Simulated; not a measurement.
Results of LDA (PAW) for cubic perovskite KTaO₃.

Numerical settings: plane-wave cutoff 520 eV, 6×6×6 k mesh, scalar-relativistic PAW data made under PBE.

Computed at the level's own relaxed cell.

Elastic tensor (GPa, Voigt notation, ions relaxed):

```
  489.7    82.0    82.0     0.0     0.0     0.0
   82.0   489.7    82.0     0.0     0.0     0.0
   82.0    82.0   489.7     0.0     0.0     0.0
    0.0     0.0     0.0   101.1     0.0     0.0
    0.0     0.0     0.0     0.0   101.1     0.0
    0.0     0.0     0.0     0.0     0.0   101.1
```

Worked from these constants: the tetragonal shear constant is C′ = (C11 − C12)/2 = 203.8 GPa against C44 = 101.1 GPa, so the C44 shear is the softer. The Zener ratio C44/C′ is 0.50 (1 for an isotropic solid), and the Cauchy pressure C12 − C44 is -19.1 GPa. With C11 + 2C12 = 653.7 GPa all three Born conditions hold; they don't test modes at the zone boundary.

Measured, for comparison: elastic constant C11 431 GPa, elastic constant C12 103 GPa, elastic constant C44 109 GPa (temperature not stated, not corrected to a static lattice; as tabulated in arXiv:2111.11352). Computed less measured: elastic constant C11 +14 %, elastic constant C12 -20 %, elastic constant C44 -7 %.

Note: the relaxation could not lower the start's symmetry, so the cell can be a saddle point above a distorted one.

Spin–orbit coupling is not included.
